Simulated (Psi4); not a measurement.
# U-wB97X-V/cc-pVTZ run of NCO (nco radical), part 2 of 2

Psi4 1.11. Earlier steps stand in the parts before.

## Step 3: The singlet cation

Contents of calc.dat:

```
memory 1600 MB

molecule system {
  1 1
  N      1.82963283     0.79954312     1.09452937
  C     -0.02607822    -0.01133836    -0.01568473
  O     -1.80355461    -0.78820477    -1.07903362
  units bohr
  symmetry c1
}

set basis cc-pVTZ
set puream true
set e_convergence 1e-09
set d_convergence 1e-08
set scf_type pk
set dft_radial_points 99
set dft_spherical_points 590

E, wfn = energy('wb97x-v', return_wfn=True)
```

Launch:

```console
$ psi4 calc.dat calc.out -n 1
```

calc.out:

```text
Psi4 1.11 release

   => Loading Basis Set <=

    Name: CC-PVTZ
    Role: ORBITAL
    Keyword: BASIS

         ---------------------------------------------------------
                                   SCF
                              RKS Reference
                        1 Threads,   1525 MiB Core
         ---------------------------------------------------------

  ==> Geometry <==

    Molecular point group: c1
    Full point group: C1

    Geometry (in Bohr), charge = 1, multiplicity = 1:

       Center              X                  Y                   Z               Mass
    ------------   -----------------  -----------------  -----------------  -----------------
         N            0.000059595657    -0.000032506040     2.381957839986    14.003074004430
         C            0.000059595657    -0.000032506040     0.072462738555    12.000000000000
         O           -0.000096885186     0.000052845357    -2.139697871819    15.994914619570

  Running in c1 symmetry.

  Rotational constants: A = 847868842.21165  B =      0.39413  C =      0.39413 [cm^-1]
  Rotational constants: A = 25418468426824.32812  B =  11815.60267  C =  11815.60266 [MHz]
  Nuclear repulsion =   52.268880537421687

  Charge       = 1
  Multiplicity = 1
  Electrons    = 20
  Nalpha       = 10
  Nbeta        = 10

  ==> Algorithm <==

  SCF Algorithm Type is PK.
  DIIS enabled.
  MOM disabled.
  Fractional occupation disabled.
  Guess Type is SAD.
  Energy threshold   = 1.00e-09
  Density threshold  = 1.00e-08
  Integral threshold = 1.00e-12

  ==> Primary Basis <==

  Basis Set: CC-PVTZ
    Blend: CC-PVTZ
    Number of shells: 30
    Number of basis functions: 90
    Number of Cartesian functions: 105
    Spherical Harmonics?: true
    Max angular momentum: 3

  ==> DFT Potential <==

   => LibXC <=

    Version 7.1.2

   => Composite Functional: WB97X-V <=

    wB97X-V Hyb-GGA Exchange-Correlation Functional

    Deriv               =              1
    GGA                 =           TRUE
    Meta                =          FALSE

    Exchange Hybrid     =           TRUE
    MP2 Hybrid          =          FALSE

   => Exchange-Correlation Functionals <=

    1.0000   wB97X-V range-separated functional

   => Exact (HF) Exchange <=

    0.8330            HF,LR [omega = 0.3000]
    0.1670               HF

   => LibXC Density Thresholds  <==

    XC_HYB_GGA_XC_WB97X_V:  1.00E-14

   => VV10 Non-Local Parameters <=

    VV10 B              =     6.0000E+00
    VV10 C              =     1.0000E-02

   => Molecular Quadrature <=

    Radial Scheme          =       TREUTLER
    Pruning Scheme         =           NONE
    Nuclear Scheme         =       TREUTLER

    Blocking Scheme        =         OCTREE
    BS radius alpha        =              1
    Pruning alpha          =              1
    Radial Points          =             99
    Spherical Points       =            590
    Total Points           =         167390
    Total Blocks           =           1291
    Max Points             =            256
    Max Functions          =             90
    Weights Tolerance      =       1.00E-15

  ==> Integral Setup <==

  Using in-core PK algorithm.
   Calculation information:
      Number of atoms:                   3
      Number of AO shells:              30
      Number of primitives:             78
      Number of atomic orbitals:       105
      Number of basis functions:        90

      Integral cutoff                 1.00e-12
      Number of threads:                 1

  Performing in-core PK
  Using 25159680 doubles for integral storage.
  We computed 108241 shell quartets total.
  Whereas there are 108345 unique shell quartets.

  Computing range-separated integrals for PK
  We computed 108241 wK shell quartets total.
  Whereas there are 108345 wK unique shell quartets.

  ==> DiskJK: Disk-Based J/K Matrices <==

    J tasked:                  Yes
    K tasked:                  Yes
    wK tasked:                 Yes
    Omega:               3.000E-01
    Memory [MiB]:              752
    Schwarz Cutoff:          1E-12

  Cached 100.0% of DFT collocation blocks in 0.383 [GiB].

  Minimum eigenvalue in the overlap matrix is 1.3422006810E-03.
  Reciprocal condition number of the overlap matrix is 2.9400324544E-04.
    Using symmetric orthogonalization.

  ==> Pre-Iterations <==

  SCF Guess: Superposition of Atomic Densities via on-the-fly atomic UHF (no occupation information).

   -------------------------
    Irrep   Nso     Nmo
   -------------------------
     A         90      90
   -------------------------
    Total      90      90
   -------------------------

  ==> Iterations <==

                        Total Energy        Delta E     RMS |[F,P]|

   @RKS iter SAD:  -167.20096097555805   -1.67201e+02   0.00000e+00
   @RKS iter   1:  -167.47210199246959   -2.71141e-01   2.89055e-03 ADIIS/DIIS
   @RKS iter   2:  -167.48397742599806   -1.18754e-02   2.84497e-03 ADIIS/DIIS
   @RKS iter   3:  -167.50519942645781   -2.12220e-02   7.77478e-04 ADIIS/DIIS
   @RKS iter   4:  -167.50626577154816   -1.06635e-03   4.51362e-04 ADIIS/DIIS
   @RKS iter   5:  -167.50696996044596   -7.04189e-04   8.13300e-05 DIIS
   @RKS iter   6:  -167.50700712440255   -3.71640e-05   2.09175e-05 DIIS
   @RKS iter   7:  -167.50701536236460   -8.23796e-06   7.82063e-06 DIIS
   @RKS iter   8:  -167.50701617393875   -8.11574e-07   1.58327e-06 DIIS
   @RKS iter   9:  -167.50701622593900   -5.20002e-08   2.54606e-07 DIIS
   @RKS iter  10:  -167.50701622684122   -9.02219e-10   3.09419e-08 DIIS
   @RKS iter  11:  -167.50701622684593   -4.71800e-12   5.20636e-09 DIIS
  Energy and wave function converged.

  ==> Post-Iterations <==

   Electrons on quadrature grid:
      Ntotal   =   20.0000000023 ; deviation = 2.350e-09

    Orbital Energies [Eh]
    ---------------------

    Doubly Occupied:

       1A    -19.713902     2A    -14.914445     3A    -10.791642
       4A     -1.638338     5A     -1.463139     6A     -1.015447
       7A     -0.957131     8A     -0.939606     9A     -0.904719
      10A     -0.788739

    Virtual:

      11A     -0.523493    12A     -0.196926    13A     -0.187625
      14A     -0.136768    15A      0.074493    16A      0.088270
      17A      0.100252    18A      0.136088    19A      0.265151
      20A      0.299287    21A      0.309444    22A      0.354830
      23A      0.366149    24A      0.367448    25A      0.521184
      26A      0.530104    27A      0.659421    28A      0.709055
      29A      0.726525    30A      0.743144    31A      0.873838
      32A      0.876666    33A      1.011719    34A      1.334041
      35A      1.334498    36A      1.337625    37A      1.357548
      38A      1.422704    39A      1.599981    40A      1.730534
      41A      1.743788    42A      1.847336    43A      1.861874
      44A      1.997403    45A      2.185285    46A      2.345579
      47A      2.345605    48A      2.532579    49A      2.533681
      50A      2.552421    51A      2.569534    52A      2.629231
      53A      2.629471    54A      2.843028    55A      2.861945
      56A      3.044145    57A      3.134052    58A      3.201053
      59A      3.220319    60A      3.628805    61A      3.629423
      62A      3.697618    63A      3.715825    64A      4.019723
      65A      4.023909    66A      4.112861    67A      4.230634
      68A      4.235715    69A      4.307865    70A      4.672891
      71A      4.699229    72A      4.818279    73A      4.835515
      74A      4.835534    75A      5.203550    76A      5.229380
      77A      5.318343    78A      5.322341    79A      5.323358
      80A      5.981248    81A      5.982566    82A      6.171752
      83A      6.463556    84A      6.481888    85A      6.677231
      86A      6.791887    87A      6.811919    88A      6.911931
      89A     12.533545    90A     13.476424

    Final Occupation by Irrep:
              A
    DOCC [    10 ]
    NA   [    10 ]
    NB   [    10 ]

  @RKS Final Energy:  -167.50701622684593

   => Energetics <=

    Nuclear Repulsion Energy =             52.2688805374216869
    One-Electron Energy =                -323.5089711067431608
    Two-Electron Energy =                 118.1674591271158192
    DFT Exchange-Correlation Energy =     -14.5187459294710397
    Empirical Dispersion Energy =           0.0000000000000000
    VV10 Nonlocal Energy =                  0.0843611448307429
    Total Energy =                       -167.5070162268459342

Computation Completed

Properties will be evaluated at   0.000000,   0.000000,   0.000000 [a0]

Properties computed using the SCF density matrix

 Multipole Moments:

 ------------------------------------------------------------------------------------
     Multipole            Electronic (a.u.)      Nuclear  (a.u.)        Total (a.u.)
 ------------------------------------------------------------------------------------

 L = 1.  Multiply by 2.5417464519 to convert [e a0] to [Debye]
 Dipole X            :          0.0000609           -0.0000003            0.0000605
 Dipole Y            :         -0.0000330            0.0000002           -0.0000328
 Dipole Z            :          0.2541855           -0.0091017            0.2450839
 Magnitude           :                                                    0.2450839

 ------------------------------------------------------------------------------------

	total time  =         15 seconds =       0.25 minutes

    Psi4 run time: 0:00:15.47
```

Wall time 17 s (1 thread of Intel Xeon 6975P-C (Granite Rapids), shared host); peak memory 0.82 GiB.

## Step 4: Outcome

The summary covers parts 1 to 2.

At U-wB97X-V/cc-pVTZ:

| quantity | value |
| --- | --- |
| doublet NCO: total energy | -168.00563 Eh |
| doublet NCO: dipole moment | 0.72 D |
| doublet NCO: HOMO energy (highest over α and β) | -11.43 eV |
| doublet NCO: LUMO energy (lowest over α and β) | -3.47 eV |
| doublet NCO: ⟨S²⟩ | 0.766 |
| singlet cation: total energy | -167.50702 Eh |
| singlet cation: HOMO energy | -21.46 eV |
| singlet cation: LUMO energy | -14.24 eV |
| singlet cation: HOMO–LUMO gap | 7.22 eV |
| vertical ionisation energy (to the singlet cation) | 13.568 eV |

Removing an electron at fixed nuclei costs 13.57 eV (1309 kJ/mol). Only the singlet of the ionised species was computed; a triplet could lie lower. At U-wB97X-V/cc-pVTZ: Experiment gives 0.64 D for the dipole moment (NIST CCCBDB), so the computed value is 0.08 D (12 %) too high.
